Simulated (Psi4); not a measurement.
# CH2N2 (cyanamide): wB97M-V/def2-TZVP

Aim: the vertical singlet–triplet gap of CH2N2 (cyanamide) at wB97M-V/def2-TZVP, from 2 runs. 

The results are computed with Psi4 1.11.

**What was measured.**

NIST CCCBDB quotes, for the gas: dipole moment 4.32 D.

The runs below are set against these values where they give the same quantity.

### Step 1. The structure to begin with

CH2N2: 5 atoms, total charge 0, spin state singlet. As SMILES, `N#CN`. The coordinates come from a PBE0-D4/def2-TZVP relaxation.

Bond lengths: N1–C2 1.154 Å, C2–N3 1.335 Å, N3–H4 1.009 Å, N3–H5 1.009 Å. Angles: N1–C2–N3 177.4°, C2–N3–H4 115.2°, C2–N3–H5 115.2°, H4–N3–H5 113.6°.

### Step 2. A single-point energy at wB97M-V/def2-TZVP

calc.py

```python
import psi4

psi4.set_memory(2200000000)
psi4.set_num_threads(1)
psi4.set_output_file('psi4.out', False)

m = psi4.geometry("""
0 1
N      0.447810    -1.270520     1.345510
C      0.216740    -0.523780     0.496350
N     -0.007960     0.313840    -0.518670
H     -0.900000     0.205110    -0.976640
H      0.243420     1.275350    -0.346570
symmetry c1
""")

options = {'basis': 'def2-TZVP', 'puream': True, 'e_convergence': 1e-09, 'd_convergence': 1e-08, 'scf_type': 'pk', 'dft_radial_points': 99, 'dft_spherical_points': 590}
psi4.set_options(options)

e = psi4.energy("wb97m-v")
print(f'wb97m-v energy: {e:.10f} Eh')
```

On the command line:

```
python calc.py
```

psi4.out:

```text
[...]
  Running in c1 symmetry.
[...]
  Nuclear repulsion =   59.596520300164052
[...]
  Multiplicity = 1
[...]
  Nalpha       = 11
  Nbeta        = 11
[...]
    Number of basis functions: 105
[...]
   @RKS iter   1:  -148.60685848473776   -5.67949e-01   6.41379e-03 ADIIS/DIIS
[...]
   @RKS iter  11:  -148.79785401901691   -3.75735e-11   9.97926e-09 DIIS
[...]
    Orbital Energies [Eh]
    ---------------------
    Doubly Occupied:
       1A    -14.566508     2A    -14.493203     3A    -10.406792
       4A     -1.099264     5A     -1.011749     6A     -0.716471
       7A     -0.675901     8A     -0.521028     9A     -0.471840
      10A     -0.437799    11A     -0.379110
[...]
  @RKS Final Energy:  -148.79785401901691
   => Energetics <=
    Nuclear Repulsion Energy =             59.5965203001640518
    One-Electron Energy =                -318.3504504952611001
    Two-Electron Energy =                 124.0690005926695108
    DFT Exchange-Correlation Energy =     -14.2027576181960242
    Empirical Dispersion Energy =           0.0000000000000000
    VV10 Nonlocal Energy =                  0.0898332016066378
    Total Energy =                       -148.7978540190169099
[...]
 Multipole Moments:
 ------------------------------------------------------------------------------------
     Multipole            Electronic (a.u.)      Nuclear  (a.u.)        Total (a.u.)
 ------------------------------------------------------------------------------------
 L = 1.  Multiply by 2.5417464519 to convert [e a0] to [Debye]
 Dipole X            :          0.3318889           -0.9770188           -0.6451299
 Dipole Y            :         -0.8751076            2.1997462            1.3246386
 Dipole Z            :          0.8841535           -1.9634884           -1.0793349
 Magnitude           :                                                    1.8264238
[...]
```

Standard output:

```text
wb97m-v energy: -148.7978540190 Eh
```

Wall time 1.9 min (1 thread of AMD EPYC 7R43 (Zen 3), shared host); peak memory 1.2 GiB.

### Step 3. The triplet

run.py

```python
import numpy as np
from ase.calculators.psi4 import Psi4
from ase import Atoms

a = Atoms(['N', 'C', 'N', 'H', 'H'], positions=[
    [0.447810, -1.270520, 1.345510],
    [0.216740, -0.523780, 0.496350],
    [-0.007960, 0.313840, -0.518670],
    [-0.900000, 0.205110, -0.976640],
    [0.243420, 1.275350, -0.346570],
])
calc = Psi4(atoms=a, method='wb97m-v', basis='def2-TZVP', memory='2200MB', num_threads=1, charge=0, multiplicity=3, label='calc', reference='uks')
calc.psi4.set_options({'puream': True, 'e_convergence': 1e-09, 'd_convergence': 1e-08, 'scf_type': 'pk', 'dft_radial_points': 99, 'dft_spherical_points': 590, 'maxiter': 100})
a.calc = calc

print(f'energy: {a.get_potential_energy():.6f} eV')
```

On the command line:

```
python run.py
```

calc.dat:

```text
[...]
  Running in c1 symmetry.
[...]
  Nuclear repulsion =   59.596520300164052
[...]
  Multiplicity = 3
[...]
  Nalpha       = 12
  Nbeta        = 10
[...]
    Number of basis functions: 105
[...]
   @UKS iter   1:  -148.35486491832643   -3.15956e-01   5.90916e-03 ADIIS/DIIS
[...]
   @UKS iter  27:  -148.56123664418553   -1.59361e-10   8.88505e-09 DIIS
[...]
   @S^2 Observed:                2.010820833E+00
[...]
    Orbital Energies [Eh]
    ---------------------
    Alpha Occupied:
       1A    -14.614691     2A    -14.503985     3A    -10.384459
       4A     -1.117153     5A     -1.050656     6A     -0.732800
       7A     -0.693861     8A     -0.555951     9A     -0.495531
      10A     -0.479437    11A     -0.431655    12A     -0.145073
    Alpha Virtual:
      13A      0.058924    14A      0.130441    15A      0.139887
      16A      0.173147    17A      0.263552    18A      0.279874
      19A      0.313171    20A      0.319396    21A      0.396854
      22A      0.420286    23A      0.443862    24A      0.458068
      25A      0.508184    26A      0.513427    27A      0.556717
[...]
  @UKS Final Energy:  -148.56123664418553
   => Energetics <=
    Nuclear Repulsion Energy =             59.5965203001640518
    One-Electron Energy =                -317.9159661537000829
    Two-Electron Energy =                 123.8826769560537286
    DFT Exchange-Correlation Energy =     -14.2142769633277837
    Empirical Dispersion Energy =           0.0000000000000000
    VV10 Nonlocal Energy =                  0.0898092166245594
    Total Energy =                       -148.5612366441855272
[...]
 Multipole Moments:
 ------------------------------------------------------------------------------------
     Multipole            Electronic (a.u.)      Nuclear  (a.u.)        Total (a.u.)
 ------------------------------------------------------------------------------------
 L = 1.  Multiply by 2.5417464519 to convert [e a0] to [Debye]
 Dipole X            :          0.4133515           -0.9770188           -0.5636673
 Dipole Y            :         -0.9451615            2.1997462            1.2545846
 Dipole Z            :          0.8551947           -1.9634884           -1.1082937
 Magnitude           :                                                    1.7663574
[...]
```

On the terminal:

```text
energy: -4042.557159 eV
```

It took 4.5 min on 1 thread of AMD EPYC 7R43 (Zen 3), shared host; peak memory 1.2 GiB.

### Step 4. Results

Level: wB97M-V/def2-TZVP.

| quantity | value |
| --- | --- |
| singlet: total energy | -148.79785 Eh |
| singlet: dipole moment | 4.64 D |
| singlet: HOMO energy | -10.32 eV |
| singlet: LUMO energy | 1.59 eV |
| singlet: HOMO–LUMO gap | 11.90 eV |
| triplet: total energy | -148.56124 Eh |
| triplet: dipole moment | 4.49 D |
| triplet: HOMO energy (highest over α and β) | -3.95 eV |
| triplet: LUMO energy (lowest over α and β) | -3.03 eV |
| triplet: ⟨S²⟩ | 2.011 |
| vertical energy of the triplet above the singlet | 6.439 eV |

**Reading.** At this shape the triplet lies 6.44 eV (621 kJ/mol) above the singlet. At wB97M-V/def2-TZVP: The measured dipole moment is 4.32 D (NIST CCCBDB); the computed value is 0.32 D (7 %) too high.
